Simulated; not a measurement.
# BHO (singlet): correlated methods under varied settings at distance B1–O2 = 3.430 Å

Aim: run BHO (singlet) at one geometry under a spread of methods and options, and see what each costs and gives.

The runs use an electronic-structure code, Gaussian basis; the settings change from run to run.

24 further runs of the same task are left out: 8 for a known fault of the program, 13 that didn't finish, 3 set aside as unsound or not needed. Runs told in other sessions of the task aren't counted.

## 1. The geometry

The geometry derives from a PBE0/def2-TZVP stationary point (not a proven minimum). One bond is set to the value named and the two fragments are kept rigid.

3 atoms, charge 0, spin multiplicity 1.

Atoms are counted from 1 here; the program's logs count them from 0.

Bond lengths: O2–H3 0.952 Å.

## 2. CCSD(T) on RHF/6-31G

Contents of in.yaml:

```yaml
crystal:
  periodic: [false, false, false]
  atoms:
    - {symbol: B, position_ang: [0.000000, 0.000000, 2.604078]}
    - {symbol: O, position_ang: [0.000000, 0.000000, -0.825922]}
    - {symbol: H, position_ang: [0.000000, 0.000000, -1.778157]}
basis:
  gaussian: {orbitals: 6-31G}
magnetization: {spin_polarized: false}
hamiltonian: {pseudopotentials: {relativity: scalar}}
correlation: {method: ccsd_t, electrons: outside_noble_gas}
scf: {lower_state_search: light}
```

Run with:

```bash
dft run in.yaml --threads 1 --pin off --events-out ev --progress --plain --max-ram 2393MiB
```

Log, shortened:

```text
Functional definition: HF
  name "HF"
  cite "Fock, Z. Phys. 61, 126 (1930) doi:10.1007/BF01340294"
  parent pbe
[...]
233 factors; integrals over basis functions are off by at most 4.2e-4 eV
[...]
mean field -2715.31662383 eV, -99.7860454179 hartree, gradient 4.1e-6 eV, S^2 0.000000; 6 other end points of the search recorded, 0 dependent functions left out; unrestricted orbitals would lower it
determinant -2715.31662383 eV, -99.7860454179 hartree, with singles and doubles -2721.19482604 eV, -100.0020653649 hartree
determinant -2715.26314967 eV, -99.7840802788 hartree, with singles and doubles -2720.95068427 eV, -99.9930933202 hartree
determinant -2715.31662383 eV, -99.7860454179 hartree, with singles and doubles -2722.77496413 eV, -100.0601343688 hartree
determinant -2715.26314967 eV, -99.7840802788 hartree, with singles and doubles -2720.86921036 eV, -99.9900992092 hartree
[...]
determinant -2704.56873889 eV, -99.3910679317 hartree, with no singles and doubles
[...]
unrestricted determinant -2719.49284915 eV, -99.9395188679 hartree, S^2 1.0042
2 core orbitals not correlated: weight in the atoms' cores, before any rotation towards them, 1.000 or more for the frozen orbitals, at most 0.000 for the correlated occupied ones
reference -2715.31662383 eV, -99.7860454179 hartree; 5, 5 occupied and 13, 13 virtual orbitals, 233 factors
second order -5.65517841 eV of doubles, -0.00000000 eV of singles
cycle   1  -4.91362227 eV  change   -2.0e-1 eV  update   2.7e-1
[...]
cycle  66  -7.45832820 eV  change   -7.6e-7 eV  update   5.9e-7
perturbative correction -11.87933192 eV, -0.4365573960 hartree
WARN: the results are in doubt because among natural orbitals full CI differs from the method by +5.727 eV
Total energy: -2734.65428395 eV, -100.4966913198 hartree
Relativity: scalar
In doubt: among natural orbitals full CI differs from the method by +5.727 eV
```

Run time: 0.97 s. Hardware: 1 thread of Intel Xeon at 2.60GHz, shared host.

From the report: correlation -19.3377 eV; T1 0.287; largest double amplitude 1.56. The program marks this result as in doubt; its last lines say why.

## 3. MRCISD+Q(relaxed)(2,3)/def2-SVP

Contents of in.yaml:

```yaml
crystal:
  periodic: [false, false, false]
  atoms:
    - {symbol: B, position_ang: [0.000000, 0.000000, 2.604078]}
    - {symbol: O, position_ang: [0.000000, 0.000000, -0.825922]}
    - {symbol: H, position_ang: [0.000000, 0.000000, -1.778157]}
basis:
  gaussian: {orbitals: def2-SVP}
hamiltonian: {pseudopotentials: {relativity: scalar}}
correlation: {method: fic_mrcisd_q_relaxed, electrons: outside_noble_gas, active_space: {window: {electrons: 2, orbitals: 3}}}
```

Same command.

Log, shortened:

```text
Functional definition: HF
  name "HF"
  cite "Fock, Z. Phys. 61, 126 (1930) doi:10.1007/BF01340294"
  parent pbe
[...]
325 factors; integrals over basis functions are off by at most 1.1e-3 eV
[...]
mean field -2713.40207569 eV, -99.7156870717 hartree, gradient 1.2e-6 eV, S^2 0.000000; 4 other end points of the search recorded, 0 dependent functions left out; unrestricted orbitals would lower it
reference -2713.40207569 eV, -99.7156870717 hartree; 7, 7 occupied and 26, 26 virtual orbitals, 325 factors
state -2717.77372178 eV, -99.8763421021 hartree
contracted CI cycle   1: correlation 0.00000000 eV, 0.0000000000 hartree, residual 2.42e1 eV
contracted CI cycle   2: correlation -5.49390401 eV, -0.2018972486 hartree, residual 3.76e0 eV
contracted CI cycle   3: correlation -5.70433368 eV, -0.2096303962 hartree, residual 1.45e0 eV
contracted CI cycle   4: correlation -5.73791209 eV, -0.2108643800 hartree, residual 6.79e-1 eV
contracted CI cycle   5: correlation -5.74476820 eV, -0.2111163376 hartree, residual 3.80e-1 eV
contracted CI cycle   6: correlation -5.74708601 eV, -0.2112015152 hartree, residual 1.90e-1 eV
contracted CI cycle   7: correlation -5.74765436 eV, -0.2112224018 hartree, residual 8.41e-2 eV
contracted CI cycle   8: correlation -5.74776874 eV, -0.2112266054 hartree, residual 2.97e-2 eV
contracted CI cycle   9: correlation -5.74778171 eV, -0.2112270817 hartree, residual 1.13e-2 eV
contracted CI cycle  10: correlation -5.74778365 eV, -0.2112271532 hartree, residual 5.21e-3 eV
contracted CI cycle  11: correlation -5.74778421 eV, -0.2112271737 hartree, residual 3.11e-3 eV
contracted CI cycle  12: correlation -5.74778443 eV, -0.2112271818 hartree, residual 2.00e-3 eV
contracted CI cycle  13: correlation -5.74778450 eV, -0.2112271844 hartree, residual 9.08e-4 eV
state -2717.77372178 eV, -99.8763421021 hartree; corrected -2724.03372522 eV, -100.1063929856 hartree
WARN: 1 active orbitals are nearly empty or full. The corrections depend on them more than the energy does, and are more stable in an active space without them
Total energy: -2724.03372522 eV, -100.1063929856 hartree
Relativity: scalar
```

Run time: 1.6 s. Hardware: 1 thread of Intel Xeon at 2.60GHz, shared host.

From the report: 5 determinants; active occupations 1.05, 0.95, 0.00. 

## 4. CCSD on UHF/STO-3G

Contents of in.yaml:

```yaml
crystal:
  periodic: [false, false, false]
  atoms:
    - {symbol: B, position_ang: [0.000000, 0.000000, 2.604078]}
    - {symbol: O, position_ang: [0.000000, 0.000000, -0.825922]}
    - {symbol: H, position_ang: [0.000000, 0.000000, -1.778157]}
basis:
  gaussian: {orbitals: STO-3G}
magnetization: {spin_polarized: true, initial_magnetization: 0}
correlation: {method: ccsd, electrons: outside_noble_gas}
scf: {lower_state_search: light}
output: {forces: true}
```

The command is unchanged.

Log, shortened:

```text
Functional definition: HF
  name "HF"
  cite "Fock, Z. Phys. 61, 126 (1930) doi:10.1007/BF01340294"
  parent pbe
[...]
135 factors; integrals over basis functions are off by at most 3.0e-5 eV
[...]
mean field -2680.59189211 eV, -98.5099350647 hartree, gradient 3.6e-9 eV, S^2 1.003149; 18 other end points of the search recorded, 0 dependent functions left out
determinant -2680.59189211 eV, -98.5099350647 hartree, with singles and doubles -2682.31580188 eV, -98.5732875803 hartree
determinant -2680.58886036 eV, -98.5098236497 hartree, with singles and doubles -2682.31288489 eV, -98.5731803829 hartree
determinant -2680.55051829 eV, -98.5084146049 hartree, with singles and doubles -2682.27780770 eV, -98.5718913198 hartree
determinant -2672.98240153 eV, -98.2302914438 hartree, with singles and doubles -2675.04526458 eV, -98.3061002626 hartree
[...]
determinant -2680.55051829 eV, -98.5084146049 hartree, with singles and doubles -2682.27931452 eV, -98.5719466943 hartree
2 core orbitals not correlated: weight in the atoms' cores, before any rotation towards them, 1.000 or more for the frozen orbitals, at most 0.000 for the correlated occupied ones
reference -2680.59189211 eV, -98.5099350647 hartree; 5, 5 occupied and 4, 4 virtual orbitals, 135 factors
second order -0.92106031 eV of doubles, -0.00000000 eV of singles
cycle   1  -1.72390425 eV  change    5.9e-6 eV  update   6.4e-6
[...]
cycle  25  -1.72389880 eV  change  -4.8e-10 eV  update   2.8e-9
[...]
Total energy: -2682.31579091 eV, -98.5732871771 hartree
Atom 0 at     0.000000     0.000000     2.604078 Å, force     0.000000    -0.000000    -0.023239 eV/Å
Atom 1 at     0.000000     0.000000    -0.825922 Å, force     0.000000     0.000000     5.883504 eV/Å
Atom 2 at     0.000000     0.000000    -1.778157 Å, force    -0.000000    -0.000000    -5.860265 eV/Å
Dipole moment:    -0.000000    -0.000000    -0.261150 e Å
```

Run time: 0.93 s. Hardware: 1 thread of Intel Xeon at 2.60GHz, shared host.

From the report: ⟨S²⟩ of the determinant 1.003 (pure singlet: 0.00); correlation -1.7239 eV; T1 0.004; largest double amplitude 0.18. The determinant of CCSD (⟨S²⟩ 1.00) is far from a pure spin state, so its energy mixes those of several spin states; that is harmless only where they are near-degenerate.

## 5. NEVPT4(SD)(2,8)/6-31G

Contents of in.yaml:

```yaml
crystal:
  periodic: [false, false, false]
  atoms:
    - {symbol: B, position_ang: [0.000000, 0.000000, 2.604078]}
    - {symbol: O, position_ang: [0.000000, 0.000000, -0.825922]}
    - {symbol: H, position_ang: [0.000000, 0.000000, -1.778157]}
basis:
  gaussian: {orbitals: 6-31G}
correlation: {method: fic_nevpt4_sd, electrons: valence, active_space: {window: {electrons: 2, orbitals: 8}}}
```

Launched as before.

Log, shortened:

```text
Functional definition: HF
  name "HF"
  cite "Fock, Z. Phys. 61, 126 (1930) doi:10.1007/BF01340294"
  parent pbe
[...]
233 factors; integrals over basis functions are off by at most 4.2e-4 eV
[...]
mean field -2713.81118647 eV, -99.7307216156 hartree, gradient 4.2e-6 eV, S^2 0.000000; 4 other end points of the search recorded, 0 dependent functions left out; unrestricted orbitals would lower it
reference -2713.81118647 eV, -99.7307216156 hartree; 7, 7 occupied and 13, 13 virtual orbitals, 233 factors
state -2717.94272320 eV, -99.8825527898 hartree
state -2717.94272320 eV, -99.8825527898 hartree; corrected -2721.48657728 eV, -100.0127870252 hartree
state -2717.94272192 eV, -99.8825527429 hartree
state -2717.94272192 eV, -99.8825527429 hartree; corrected -2721.50074922 eV, -100.0133078342 hartree
state -2717.94272192 eV, -99.8825527429 hartree; corrected -2721.50074922 eV, -100.0133078342 hartree
WARN: 6 active orbitals are nearly empty or full. The corrections depend on them more than the energy does, and are more stable in an active space without them
WARN: the results are in doubt because another end's mean lies 0.000 eV lower, and its corrected mean 0.014 eV higher
Total energy: -2721.50074922 eV, -100.0133078342 hartree
In doubt: another end's mean lies 0.000 eV lower, and its corrected mean 0.014 eV higher
```

It took 7.5 s on 1 thread of Intel Xeon at 2.60GHz, shared host; peak memory 0.27 GiB.

From the report: 64 determinants; active occupations 1.04, 0.96, 0.00, 0.00, 0.00, 0.00, 0.00, 0.00. Mind the lines of doubt at the end of the log.

## 6. CCSDT(Q) on RHF/6-31G

Changes to in.yaml since step 5:

```diff
@@ -8,2 +8,4 @@
   gaussian: {orbitals: 6-31G}
-correlation: {method: fic_nevpt4_sd, electrons: valence, active_space: {window: {electrons: 2, orbitals: 8}}}
+magnetization: {spin_polarized: false}
+correlation: {method: ccsdt_q, electrons: outside_noble_gas}
+accuracy: high
```

Launched as before.

Log, shortened:

```text
Functional definition: HF
  name "HF"
  cite "Fock, Z. Phys. 61, 126 (1930) doi:10.1007/BF01340294"
  parent pbe
[...]
383 factors; integrals over basis functions are off by at most 3.5e-9 eV
[...]
mean field -2713.81120517 eV, -99.7307223027 hartree, gradient 2.8e-8 eV, S^2 0.000000; 6 other end points of the search recorded, 0 dependent functions left out; unrestricted orbitals would lower it
determinant -2713.81120517 eV, -99.7307223027 hartree, with singles and doubles -2719.67295863 eV, -99.9461377692 hartree
determinant -2713.75835227 eV, -99.7287799946 hartree, with singles and doubles -2719.44513205 eV, -99.9377652968 hartree
determinant -2713.81120517 eV, -99.7307223027 hartree, with singles and doubles -2721.26330364 eV, -100.0045818703 hartree
determinant -2713.75835227 eV, -99.7287799946 hartree, with singles and doubles -2719.36320226 eV, -99.9347544324 hartree
[...]
determinant -2703.05347662 eV, -99.3353830702 hartree, with no singles and doubles
[...]
unrestricted determinant -2717.98120411 eV, -99.8839669373 hartree, S^2 1.0043
2 core orbitals not correlated: weight in the atoms' cores, before any rotation towards them, 1.000 or more for the frozen orbitals, at most 0.000 for the correlated occupied ones
reference -2713.81120517 eV, -99.7307223027 hartree; 5, 5 occupied and 13, 13 virtual orbitals, 383 factors
second order -5.64776832 eV of doubles, -0.00000000 eV of singles
cycle   1  -4.90946930 eV  change   -1.9e-1 eV  update   2.8e-1
[...]
cycle  93  -7.96985282 eV  change   8.4e-11 eV  update  1.3e-10
perturbative correction -0.04636977 eV, -0.0017040577 hartree
WARN: these amplitudes may be one of several solutions (largest doubles amplitude 1.85, level shift 15.37 eV)
Total energy: -2721.82742777 eV, -100.0253130495 hartree
```

It took 2.7 s on 1 thread of Intel Xeon at 2.60GHz, shared host.

From the report: correlation -8.0162 eV; T1 0.311; largest double amplitude 1.85. The report flags that the cluster equations may have other roots.

(Continued in part 2 of 2.)
